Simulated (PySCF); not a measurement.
# Accurate constants of LiH, step by step

What constants does extrapolated CCSD(T) give for LiH, and what does each step add?

The runs use PySCF 2.14.0; CCSD(T) on RHF, no relativity in the base curves; scalar relativity is added as a correction.

2 further runs of the same task are left out: 2 set aside as unsound or not needed.

**1. The job**

```yaml
molecule: LiH
state: singlet, unpaired electrons none
smaller_basis: Li aug-cc-pVTZ, H aug-cc-pVTZ
larger_basis: Li aug-cc-pVQZ, H aug-cc-pVQZ
frozen_core_orbitals: 1
extrapolation: correlation as n⁻³ (n = 3, 4), Hartree–Fock as (n+1)·exp(−9√n)
corrections: core–valence correlation, scalar relativity
distances_Å: 1.4132, 1.4775, 1.5417, 1.6060, 1.6702, 1.7505, 1.8308
masses_u: 7.0160, 1.0078
dissociation_limit: Li + H
```

On the command line:

```bash
> OMP_NUM_THREADS=4 python comp.py task.json out
```

**2. The runs**

What does the calculation give? Wanted: for each run, Re; ωe; ωexe; αe; De.

**Answer**, as computed:

```tsv
level	Re (Å)	ωe (cm⁻¹)	ωexe (cm⁻¹)	αe (cm⁻¹)	De (eV)
CCSD(T)/aug-cc-pVTZ(-PP)	1.6104	1386.5	23.0	0.214	2.467
CCSD(T)/aug-cc-pVQZ(-PP)	1.6083	1389.0	22.9	0.213	2.490
HF/CBS	1.6056	1428.1	20.2	0.190	1.486
MP2/CBS	1.6021	1420.6	21.2	0.200	2.310
CCSD/CBS	1.6079	1389.9	22.7	0.212	2.502
CCSD(T)/CBS	1.6079	1389.9	22.7	0.212	2.502
CCSD(T)/CBS+CV	1.5999	1395.5	22.3	0.211	2.509
CCSD(T)/CBS+CV+SR	1.5995	1398.5	22.3	0.208	2.507
```

Differences from the measured constants:

```tsv
level	Re (mÅ)	ωe (%)
CCSD(T)/aug-cc-pVTZ(-PP)	+15	-1.4
CCSD(T)/aug-cc-pVQZ(-PP)	+13	-1.2
HF/CBS	+10	+1.6
MP2/CBS	+6	+1.1
CCSD/CBS	+12	-1.1
CCSD(T)/CBS	+12	-1.1
CCSD(T)/CBS+CV	+4	-0.7
CCSD(T)/CBS+CV+SR	+4	-0.5
```

**Reading.** The last step gives Re = 1.5995 Å, ωe = 1398.5 cm⁻¹ and De = 2.507 eV; the smaller basis alone is off from it by +10.9 mÅ and -0.04 eV. Near the minimum the mean field binds by 1.49 eV and correlation adds 1.02 eV of binding. Measured (Huber and Herzberg, Constants of Diatomic Molecules, 1979): Re = 1.5957 Å, ωe = 1405.65 cm⁻¹, so the last step misses by +3.8 mÅ and -7.1 cm⁻¹. T1 is 0.010. Spin–orbit coupling and excitations beyond (T) are left out.

**Sources of the measured values.**

From Huber and Herzberg, Constants of Diatomic Molecules, 1979, for the gas: bond length Re 1.5957 Å; harmonic wavenumber ωe 1405.65 cm⁻¹.
